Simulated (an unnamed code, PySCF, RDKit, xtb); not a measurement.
# C3H4S: a search for the lowest isomer, part 2 of 2

Given the formula C3H4S and nothing else, which arrangement of the atoms is the most stable in the gas at 200 K, and what are its properties?

xtb, the unnamed code and PySCF; isolated molecules.

## 10. c998a at CCSD(T)/def2-TZVP

The input, input.yaml:

```yaml
crystal:
  periodic: [false, false, false]
  atoms:
    - {symbol: C, position_ang: [-2.138856, -0.989296, 0.654224]}
    - {symbol: C, position_ang: [-2.480857, 0.217513, 1.494295]}
    - {symbol: C, position_ang: [-1.937465, 1.418292, 1.364898]}
    - {symbol: S, position_ang: [-1.285855, 2.842704, 1.203624]}
    - {symbol: H, position_ang: [-1.363612, -0.751961, -0.098588]}
    - {symbol: H, position_ang: [-3.034853, -1.366794, 0.117013]}
    - {symbol: H, position_ang: [-1.759950, -1.819820, 1.287090]}
    - {symbol: H, position_ang: [-3.244909, 0.109949, 2.287122]}
basis:
  gaussian:
    orbitals: def2-TZVP
magnetization:
  spin_polarized: false
  initial_magnetization: 0
correlation:
  method: ccsd_t
  frozen_orbitals: {C: 1, S: 5, H: 0}
```

Launch:

```console
$ dft run input.yaml --threads 2 --pin off --max-ram 4350MiB --events-out events.jsonl --progress --plain --runs-dir runs
```

The log of the run (excerpt; [...] marks lines left out):

```text
Warning: RAYON_NUM_THREADS=2 ignored (pool sized by the plan → 2); use --threads N
Functional definition: HF
  name "HF"
[...]
1009 factors; integrals over basis functions are off by at most 1.0e-3 eV
[...]
mean field -13972.03906687 eV, -513.4629651191 hartree, gradient 2.2e-6 eV, S^2 0.000000; 0 other end points of the search recorded, 0 dependent functions left out; unrestricted orbitals would lower it
8 core orbitals not correlated: weight in the atoms' cores, before any rotation towards them, 1.000 or more for the frozen orbitals, at most 0.000 for the correlated occupied ones
reference -13972.03906687 eV, -513.4629651191 hartree; 11, 11 occupied and 135, 135 virtual orbitals, 1009 factors
second order -17.48549617 eV of doubles, -0.00000000 eV of singles
cycle   1  -17.76838143 eV  change   -2.8e-1 eV  update   1.2e-1
[...]
cycle  10  -18.43681617 eV  change    1.3e-5 eV  update   2.3e-5
perturbative correction -0.97974624 eV, -0.0360050102 hartree
Total energy: -13991.45562927 eV, -514.1765106265 hartree
```

It took 36 s on 2 threads of Intel Xeon at 2.50GHz (Skylake/Cascade Lake), shared host; peak memory 1.1 GiB.

For c288a, c998a, c288b, c143a the log finds that unrestricted Hartree-Fock orbitals lie lower, a sign to watch the closed-shell reference there.

## 11. The ranking

Energies in kcal/mol from c288a; G adds the thermal terms to the CCSD(T)/def2-TZVP energy. The columns left of the relaxed level are at the tight-binding geometries.

| label | SMILES | spin | GFN2-xTB | HF/STO-3G | r2SCAN-D4/def2-SVP | PBE-D3(BJ)/def2-SVP | HF/def2-TZVP | MP2/def2-TZVP | CCSD(T)/def2-TZVP | G | share at equilibrium | T1 |
| --- | --- | --- | --- | --- | --- | --- | --- | --- | --- | --- | --- | --- |
| c288a | C=CC=S | singlet | 0.0 | 0.0 | 0.0 | 0.0 | 0.0 | 0.0 | 0.0 | 0.0 | 99.2 % | 0.017 |
| c998a | CC=C=S | singlet | -3.0 | -8.8 | -0.2 | 0.1 | 3.9 | 1.0 | 2.6 | 2.0 | 0.6 % | 0.017 |
| c288b | C=CC=S | singlet | 1.1 | 0.5 | 2.6 | 2.1 | 3.3 | 2.8 | 2.6 | 2.5 | 0.2 % | 0.019 |
| c143a | C1=CSC1 | singlet | -4.3 | -21.9 | 7.0 | 5.4 | 9.7 | 3.7 | 6.2 | 6.7 | < 0.1 % | 0.013 |

Lowest found: c288a, `C=CC=S`, a singlet of point group Cs. Bond lengths: C1–C2 1.357 Å, C2–C3 1.451 Å, C3–S4 1.642 Å, C1–H5 1.101 Å, C1–H6 1.103 Å, C2–H7 1.103 Å, C3–H8 1.113 Å. Angles: C1–C2–C3 122.5°, C2–C3–S4 125.1°, C1–C2–H7 121.0°, C3–C2–H7 116.5°, C2–C1–H5 121.8°, C2–C1–H6 121.0°, C2–C3–H8 114.8°, S4–C3–H8 120.1°, H5–C1–H6 117.3°.

```xyz
8

C    -2.1077   -0.2410   -0.4249
C    -1.6457   -0.5427    0.8145
C    -1.6564    0.4141    1.9057
S    -1.1149    0.1183    3.4274
H    -2.0936   -0.9769   -1.2433
H    -2.5146    0.7588   -0.6512
H    -1.2386   -1.5428    1.0411
H    -2.0726    1.4132    1.6462
```

## 12. Density, orbitals and dipole (PBE0/def2-TZVPD)

The input, input.yaml:

```yaml
crystal:
  periodic: [false, false, false]
  atoms:
    - {symbol: C, position_ang: [-2.107674, -0.241019, -0.424928]}
    - {symbol: C, position_ang: [-1.645662, -0.542657, 0.814495]}
    - {symbol: C, position_ang: [-1.656365, 0.414102, 1.905686]}
    - {symbol: S, position_ang: [-1.114901, 0.118253, 3.427354]}
    - {symbol: H, position_ang: [-2.093570, -0.976899, -1.243306]}
    - {symbol: H, position_ang: [-2.514557, 0.758759, -0.651218]}
    - {symbol: H, position_ang: [-1.238552, -1.542845, 1.041098]}
    - {symbol: H, position_ang: [-2.072577, 1.413154, 1.646247]}
basis:
  gaussian:
    orbitals: def2-TZVPD
hamiltonian:
  xc: pbe0
output:
  forces: true
  orbitals: {seedname: orbitals}
```

Launch:

```console
$ dft run input.yaml --threads 2 --pin off --max-ram 4350MiB --events-out events.jsonl --progress --plain --runs-dir runs
```

The log of the run (excerpt; [...] marks lines left out):

```text
Warning: RAYON_NUM_THREADS=2 ignored (pool sized by the plan → 2); use --threads N
Functional definition: PBE0
  name "PBE0"
[...]
1041 factors; their error is unknown
[...]
mean field -14004.06045138 eV, -514.6397292950 hartree, gradient 4.9e-5 eV, S^2 0.000000; 0 other end points of the search recorded, 0 dependent functions left out
[...]
reference -14004.06049394 eV, -514.6397308590 hartree; 19, 19 occupied and 174, 174 virtual orbitals, 1041 factors
Total energy: -14004.06049394 eV, -514.6397308590 hartree
Atom 0 at    -2.107674    -0.241019    -0.424928 Å, force     0.164766    -0.040173     0.521915 eV/Å
Atom 1 at    -1.645662    -0.542657     0.814495 Å, force    -0.113338    -0.119259    -0.531099 eV/Å
Atom 2 at    -1.656365     0.414102     1.905686 Å, force     0.025596     0.158100     0.275454 eV/Å
Atom 3 at    -1.114901     0.118253     3.427354 Å, force    -0.319308     0.173352    -0.899034 eV/Å
Atom 4 at    -2.093570    -0.976899    -1.243306 Å, force     0.000465     0.387878     0.457921 eV/Å
Atom 5 at    -2.514557     0.758759    -0.651218 Å, force     0.218775    -0.533710     0.126354 eV/Å
Atom 6 at    -1.238552    -1.542845     1.041098 Å, force    -0.223236     0.530639    -0.145206 eV/Å
Atom 7 at    -2.072577     1.413154     1.646247 Å, force     0.246281    -0.556825     0.193695 eV/Å
Dipole moment:    -0.177255     0.000250    -0.611848 e Å
```

It took 8.1 s on 2 threads of Intel Xeon at 2.50GHz (Skylake/Cascade Lake), shared host.

## 13. Frequencies after a tight-binding relaxation (GFN2-xTB)

The input, start.xyz:

```xyz
8
c288a
C     -2.107674    -0.241019    -0.424928
C     -1.645662    -0.542657     0.814495
C     -1.656365     0.414102     1.905686
S     -1.114901     0.118253     3.427354
H     -2.093570    -0.976899    -1.243306
H     -2.514557     0.758759    -0.651218
H     -1.238552    -1.542845     1.041098
H     -2.072577     1.413154     1.646247
```

Launch:

```console
$ xtb start.xyz --gfn 2 --ohess tight
```

The log of the run (excerpt; [...] marks lines left out):

```text
* xtb version 6.7.1
[...]
          :  # basis functions                  26          :
[...]
          :  # electrons                        22          :
[...]
          :  Hamiltonian                  GFN2-xTB          :
[...]
          :  net charge                          0          :
          :  unpaired electrons                  0          :
[...]
   *** convergence criteria satisfied after 12 iterations ***
[...]
   *** GEOMETRY OPTIMIZATION CONVERGED AFTER 5 ITERATIONS ***
[...]
   *** convergence criteria satisfied after 3 iterations ***
[...]
         ::                     SUMMARY                     ::
         :::::::::::::::::::::::::::::::::::::::::::::::::::::
         :: total energy             -11.639924939339 Eh    ::
         :: gradient norm              0.000154536702 Eh/a0 ::
         :: HOMO-LUMO gap              0.960912458004 eV    ::
         ::.................................................::
         :: SCC energy               -11.812463869715 Eh    ::
         :: -> isotropic ES            0.004494175879 Eh    ::
         :: -> anisotropic ES         -0.000472773171 Eh    ::
         :: -> anisotropic XC          0.011818981263 Eh    ::
         :: -> dispersion             -0.004179764207 Eh    ::
         :: repulsion energy           0.172538930376 Eh    ::
         :: add. restraining           0.000000000000 Eh    ::
         :: total charge              -0.000000000000 e     ::
         :::::::::::::::::::::::::::::::::::::::::::::::::::::
[...]
        11        2.0000           -0.3619073              -9.8480 (HOMO)
        12                         -0.3265946              -8.8871 (LUMO)
[...]
     #   Z          covCN         q      C6AA      α(0)
     1   6 C        2.844    -0.066    29.634     8.921
     2   6 C        2.950    -0.022    28.563     8.766
     3   6 C        2.892     0.058    26.703     8.472
     4  16 S        1.040    -0.207   147.937    20.571
     5   1 H        0.926     0.062     2.173     2.305
     6   1 H        0.926     0.059     2.209     2.324
     7   1 H        0.925     0.067     2.120     2.277
     8   1 H        0.925     0.050     2.322     2.383
[...]
          | TOTAL ENERGY              -11.639924939338 Eh   |
          | TOTAL ENTHALPY            -11.576974296116 Eh   |
          | TOTAL FREE ENERGY         -11.610109459506 Eh   |
          | GRADIENT NORM               0.000154540656 Eh/α |
[...]
```

## 14. Electronic excitations (TD-PBE0/def2-SVPD)

An in-house driver calls PySCF's response routines at TD-PBE0/def2-SVPD; it has no typed input.

The log of the run:

```text
coarse grid: 7368 points
cycle   1  E = -514.3104081236  dE =  2.781e-01  |g| = 2.443e-01  |ddm| = 4.105e+00
cycle   2  E = -514.2713520696  dE =  3.906e-02  |g| = 4.387e-01  |ddm| = 1.245e+00
cycle   3  E = -514.3319426671  dE = -6.059e-02  |g| = 7.650e-02  |ddm| = 7.674e-01
cycle   4  E = -514.3335082997  dE = -1.566e-03  |g| = 2.263e-02  |ddm| = 1.490e-01
cycle   5  E = -514.3336554173  dE = -1.471e-04  |g| = 7.395e-03  |ddm| = 6.075e-02
cycle   6  E = -514.3336707509  dE = -1.533e-05  |g| = 1.288e-03  |ddm| = 1.569e-02
cycle   7  E = -514.3336709975  dE = -2.466e-07  |g| = 9.997e-04  |ddm| = 3.213e-03
final grid: 66864 points
cycle   8  E = -514.3867912060  dE =  1.083e-06  |g| = 8.973e-03  |ddm| = 8.841e-02
cycle   9  E = -514.3867064560  dE =  8.475e-05  |g| = 1.833e-02  |ddm| = 3.917e-02
cycle  10  E = -514.3868159766  dE = -1.095e-04  |g| = 1.196e-03  |ddm| = 2.845e-02
cycle  11  E = -514.3868163771  dE = -4.005e-07  |g| = 2.469e-04  |ddm| = 2.341e-03
cycle  12  E = -514.3868163942  dE = -1.714e-08  |g| = 1.111e-04  |ddm| = 5.751e-04
cycle  13  E = -514.3868163974  dE = -3.190e-09  |g| = 3.300e-05  |ddm| = 1.829e-04
cycle  14  E = -514.3868163977  dE = -3.231e-10  |g| = 6.450e-06  |ddm| = 6.401e-05
converged SCF energy = -514.3868163977

Static polarisability (au): isotropic 66.654, principal 40.061 51.777 108.124

Singlet excitations
state   eV       nm        f      main configurations
  1   2.0631    601.0   0.00003   H->L 0.99
  2   4.8250    257.0   0.51433   H-1->L 0.95
  3   5.6401    219.8   0.00073   H->L+1 0.99
  4   6.1513    201.6   0.00520   H-3->L 0.98
  5   6.2862    197.2   0.03472   H->L+2 0.83
  6   6.4020    193.7   0.01627   H-2->L 0.73, H-1->L+1 0.20
  7   6.4045    193.6   0.00079   H-4->L 0.98
  8   6.7524    183.6   0.10414   H->L+4 0.71, H->L+5 0.15, H->L+3 0.12

Triplet excitations (Tamm-Dancoff, eV): 1.5789 2.3187 4.3520
```

The roots found:

| excited state | energy (eV) | strength |
| --- | --- | --- |
| 1 | 2.063 | 0.0000 |
| 2 | 4.825 | 0.5143 |
| 3 | 5.640 | 0.0007 |
| 4 | 6.151 | 0.0052 |
| 5 | 6.286 | 0.0347 |
| 6 | 6.402 | 0.0163 |
| 7 | 6.404 | 0.0008 |
| 8 | 6.752 | 0.1041 |

## 15. NMR shieldings (GIAO PBE0/pcSseg-1)

An in-house driver calls PySCF's response routines at GIAO PBE0/pcSseg-1; it has no typed input.

The log of the run:

```text
coarse grid: 7368 points
cycle   1  E = -514.5020460043  dE =  3.118e-01  |g| = 2.553e-01  |ddm| = 2.622e+00
cycle   2  E = -514.4612275001  dE =  4.082e-02  |g| = 4.612e-01  |ddm| = 9.512e-01
cycle   3  E = -514.5252614641  dE = -6.403e-02  |g| = 8.012e-02  |ddm| = 6.321e-01
cycle   4  E = -514.5268471349  dE = -1.586e-03  |g| = 2.570e-02  |ddm| = 9.175e-02
cycle   5  E = -514.5270381822  dE = -1.910e-04  |g| = 6.963e-03  |ddm| = 4.255e-02
cycle   6  E = -514.5270517932  dE = -1.361e-05  |g| = 1.908e-03  |ddm| = 8.746e-03
cycle   7  E = -514.5270524099  dE = -6.167e-07  |g| = 8.961e-04  |ddm| = 1.858e-03
final grid: 66864 points
cycle   8  E = -514.5533650647  dE = -2.254e-07  |g| = 8.941e-03  |ddm| = 1.920e-02
cycle   9  E = -514.5532866043  dE =  7.846e-05  |g| = 1.812e-02  |ddm| = 2.862e-02
cycle  10  E = -514.5533879323  dE = -1.013e-04  |g| = 1.235e-03  |ddm| = 2.188e-02
cycle  11  E = -514.5533883567  dE = -4.244e-07  |g| = 2.549e-04  |ddm| = 1.396e-03
cycle  12  E = -514.5533883746  dE = -1.792e-08  |g| = 1.067e-04  |ddm| = 3.681e-04
cycle  13  E = -514.5533883774  dE = -2.823e-09  |g| = 3.727e-05  |ddm| = 1.022e-04
cycle  14  E = -514.5533883778  dE = -3.819e-10  |g| = 8.364e-06  |ddm| = 5.296e-05
converged SCF energy = -514.5533883778

GIAO shielding tensors (ppm)
atom      isotropic    diamagn.    paramagn.     s11        s22        s33       span
  0 C       37.776     255.506    -217.730    -79.879     36.142    157.064    236.943
  1 C       28.064     255.007    -226.943    -82.144     35.001    131.337    213.481
  2 C      -69.259     255.248    -324.507   -222.147   -114.867    129.237    351.384
  3 S     -716.116    1054.909   -1771.026  -2449.181   -386.376    687.207   3136.389
  4 H       24.299      29.866      -5.567     21.166     24.541     27.191      6.025
  5 H       25.124      29.973      -4.849     22.060     24.695     28.618      6.558
  6 H       24.261      31.073      -6.812     20.619     23.312     28.853      8.234
  7 H       20.016      28.609      -8.593     15.365     20.395     24.289      8.924
```

Isotropic shieldings (absolute, not shifts):

| atoms | shielding (ppm) |
| --- | --- |
| C1 | 37.8 |
| C2 | 28.1 |
| C3 | -69.3 |
| S4 | -716.1 |
| H5 | 24.30 |
| H6 | 25.12 |
| H7 | 24.26 |
| H8 | 20.02 |

## 16. The cation at the same geometry (PBE0/def2-TZVPD)

Changes to input.yaml since step 12:

```diff
@@ -12,8 +12,5 @@
 basis:
-  gaussian:
-    orbitals: def2-TZVPD
-hamiltonian:
-  xc: pbe0
-output:
-  forces: true
-  orbitals: {seedname: orbitals}
+  gaussian: {orbitals: def2-TZVPD}
+total_charge: 1
+magnetization: {spin_polarized: true, initial_magnetization: 1}
+hamiltonian: {xc: pbe0}
```

Launch:

```console
$ dft run input.yaml --threads 2 --pin off --max-ram 4350MiB --events-out events.jsonl --progress --plain --runs-dir runs
```

The log of the run:

```text
Warning: RAYON_NUM_THREADS=2 ignored (pool sized by the plan → 2); use --threads N
[... 2 set-up lines as earlier in the session ...]
  parameter a = 0.25
  parameter kappa = 0.804
  parameter beta = 0.06672455060314922
  exchange = (1 - a)*pbe_x(kappa = kappa, mu = beta*pi^2/3) + a*exact_x
  correlation = pbe_c(beta = beta)
1041 factors; their error is unknown
mean field evaluation 1: about -13974.8953 eV, gradient 6.1e1 eV
mean field evaluation 2: about -13898.5467 eV, gradient 1.3e2 eV
mean field evaluation 4: about -13993.6068 eV, gradient 1.8e1 eV
mean field evaluation 8: about -13995.4328 eV, gradient 1.5e-1 eV
mean field evaluation 16: about -13995.4491 eV, gradient 3.7e-3 eV
mean field evaluation 32: about -13995.4164 eV, gradient 7.8e-1 eV
mean field -13995.44913972 eV, -514.3232694286 hartree, gradient 3.8e-5 eV, S^2 0.766611; 4 other end points of the search recorded, 0 dependent functions left out
reference -13995.44916899 eV, -514.3232705041 hartree; 19, 18 occupied and 174, 175 virtual orbitals, 1041 factors
Total energy: -13995.44916899 eV, -514.3232705041 hartree
```

Wall time 18 s (2 threads of Intel Xeon at 2.50GHz (Skylake/Cascade Lake), shared host); peak memory 0.49 GiB.

Difference from the parent: 8.61 eV.

## 17. The anion at the same geometry (PBE0/def2-TZVPD)

Changes to input.yaml since step 16:

```diff
@@ -13,4 +13,5 @@
   gaussian: {orbitals: def2-TZVPD}
-total_charge: 1
+total_charge: -1
 magnetization: {spin_polarized: true, initial_magnetization: 1}
-hamiltonian: {xc: pbe0}
+hamiltonian: {xc: {name: PBE0}}
+scf: {lower_state_search: "off"}
```

Launch:

```console
$ dft run input.yaml --threads 2 --pin off --max-ram 4350MiB --events-out events.jsonl --progress --plain --runs-dir runs
```

The log of the run (excerpt; [...] marks lines left out):

```text
Warning: RAYON_NUM_THREADS=2 ignored (pool sized by the plan → 2); use --threads N
[... 2 set-up lines as earlier in the session ...]
[...]
1041 factors; their error is unknown
[...]
mean field -14005.07596133 eV, -514.6770485976 hartree, gradient 7.7e-6 eV, S^2 0.766724; 0 other end points of the search recorded, 0 dependent functions left out
reference -14005.07600292 eV, -514.6770501258 hartree; 20, 19 occupied and 173, 174 virtual orbitals, 1041 factors
Total energy: -14005.07600292 eV, -514.6770501258 hartree
Checks for a lower state left out: stability, starts, cluster_reference, orbital_swaps, neighbouring_geometries, increment
```

Run time: 8.7 s. Hardware: 2 threads of Intel Xeon at 2.50GHz (Skylake/Cascade Lake), shared host.

Parent less the species with the added electron: 1.02 eV.

## 18. The triplet at the same geometry (PBE0/def2-TZVPD)

Changes to input.yaml since step 17:

```diff
@@ -1 +1,4 @@
+basis:
+  gaussian:
+    orbitals: def2-TZVPD
 crystal:
@@ -11,7 +14,6 @@
     - {symbol: H, position_ang: [-2.072577, 1.413154, 1.646247]}
-basis:
-  gaussian: {orbitals: def2-TZVPD}
-total_charge: -1
-magnetization: {spin_polarized: true, initial_magnetization: 1}
-hamiltonian: {xc: {name: PBE0}}
-scf: {lower_state_search: "off"}
+magnetization:
+  spin_polarized: true
+  initial_magnetization: 2
+hamiltonian:
+  xc: {name: PBE0}
```

Launch:

```console
$ dft run input.yaml --threads 2 --pin off --max-ram 4350MiB --events-out events.jsonl --progress --plain --runs-dir runs
```

The log of the run (excerpt; [...] marks lines left out):

```text
Warning: RAYON_NUM_THREADS=2 ignored (pool sized by the plan → 2); use --threads N
[... 7 set-up lines as earlier in the session ...]
1041 factors; their error is unknown
mean field evaluation 1: about -13990.4808 eV, gradient 4.7e1 eV
mean field evaluation 2: about -13935.8701 eV, gradient 9.4e1 eV
mean field evaluation 4: about -14002.1165 eV, gradient 7.8e0 eV
mean field evaluation 8: about -14002.4741 eV, gradient 3.5e-1 eV
mean field evaluation 16: about -14002.4978 eV, gradient 2.7e-3 eV
mean field -14002.49775618 eV, -514.5823013058 hartree, gradient 2.5e-5 eV, S^2 2.033780; 2 other end points of the search recorded, 0 dependent functions left out
reference -14002.49779940 eV, -514.5823028939 hartree; 20, 18 occupied and 173, 175 virtual orbitals, 1041 factors
Total energy: -14002.49779940 eV, -514.5823028939 hartree
```

Run time: 17 s. Hardware: 2 threads of Intel Xeon at 2.50GHz (Skylake/Cascade Lake), shared host; peak memory 0.49 GiB.

It lies 1.56 eV above the singlet.

## 19. Stability of the closed-shell solution (PBE0/def2-SVP)

The input, calc.py:

```python
# C=CC=S
from pyscf import gto, dft

mol = gto.Mole()
mol.atom = [
    ('C', (-2.107674, -0.241019, -0.424928)),
    ('C', (-1.645662, -0.542657, 0.814495)),
    ('C', (-1.656365, 0.414102, 1.905686)),
    ('S', (-1.114901, 0.118253, 3.427354)),
    ('H', (-2.093570, -0.976899, -1.243306)),
    ('H', (-2.514557, 0.758759, -0.651218)),
    ('H', (-1.238552, -1.542845, 1.041098)),
    ('H', (-2.072577, 1.413154, 1.646247)),
]
mol.verbose = 3
mol.basis = 'def2-svp'
mol.charge = 0
mol.max_memory = 3100
mol.build()

mf = dft.RKS(mol)
mf.xc = 'pbe0'
mf = mf.density_fit(auxbasis='def2-universal-jkfit')
mf.grids.level = 3
mf.max_cycle = 100
mf.kernel()
if not mf.converged:
    mf = mf.newton().run(mf.mo_coeff, mf.mo_occ)

e_final = mf.e_tot
print(f'total energy: {e_final:.8f} hartree')
mo_i, mo_e, stable_i, stable_e = mf.stability(internal=True, external=True, return_status=True)
print('stable: internal', stable_i, 'external', stable_e)
```

Launch:

```console
$ OMP_NUM_THREADS=2 python calc.py
```

The log of the run:

```text
converged SCF energy = -514.375974120414
total energy: -514.37597412 hartree
<class 'pyscf.df.df_jk.DFRKS'> wavefunction is stable in the internal stability analysis
<class 'pyscf.df.df_jk.DFRKS'> wavefunction is stable in the real -> complex stability analysis
<class 'pyscf.df.df_jk.DFRKS'> wavefunction is stable in the RHF/RKS -> UHF/UKS stability analysis
stable: internal True external True
```

## 20. What came out

This closing draws on all 2 parts.

| quantity | value |
| --- | --- |
| lowest structure found | C=CC=S, singlet, Cs |
| next finalist | CC=C=S, singlet, 2.0 kcal/mol higher in G |
| share at equilibrium, among the finalists | 99.2 % |
| funnel | 74 starts, 59 minima at GFN2-xTB, 17 screening runs, 6 relaxed, 4 ranked |
| harmonic wavenumbers, lowest and highest (PBE-D3(BJ)/def2-SVP) | 150 and 3182 cm⁻¹ |
| rotational constants, same geometry | 1.525, 0.09145, 0.08628 cm⁻¹ |
| dipole moment (PBE0/def2-TZVPD) | 3.06 D |
| HOMO energy (PBE0/def2-TZVPD) | -6.58 eV |
| LUMO energy (PBE0/def2-TZVPD) | -2.88 eV |
| HOMO–LUMO gap (PBE0/def2-TZVPD) | 3.71 eV |
| lowest excitation (TD-PBE0/def2-SVPD) | 2.06 eV (f = 0.000) |
| lowest triplet excitation, same level, Tamm-Dancoff | 1.58 eV |
| vertical ionisation energy | 8.61 eV |
| vertical electron affinity | 1.02 eV |
| vertical triplet less singlet | +1.56 eV |

**Reading.** The search ends on `C=CC=S`. The margin, 2.0 kcal/mol, is modest. PBE-D3(BJ)/def2-SVP, HF/def2-TZVP and MP2/def2-TZVP already put its bonding pattern lowest among the structures in one piece; GFN2-xTB and HF/STO-3G favour the singlet C1=CSC1; r2SCAN-D4/def2-SVP favours the singlet CC=C=S. Measured vertical value: 8.9 eV (quoted in “Tracking the Ultraviolet Photochemistry of Thiophenone During and Beyond the Initial Ultrafast Ring Opening”, 2019, arxiv:1912.00531); the calculated vertical ionisation energy, 8.61 eV, differs by -0.29 eV. Unless marked vertical, the measured value is likely adiabatic, which lies below the vertical one, so the like-for-like miss differs. The search is not exhaustive (a finite list of starts, one conformer a finalist), so a lower isomer can't be ruled out. Patterns outside the rules of the enumeration were met only by chance.
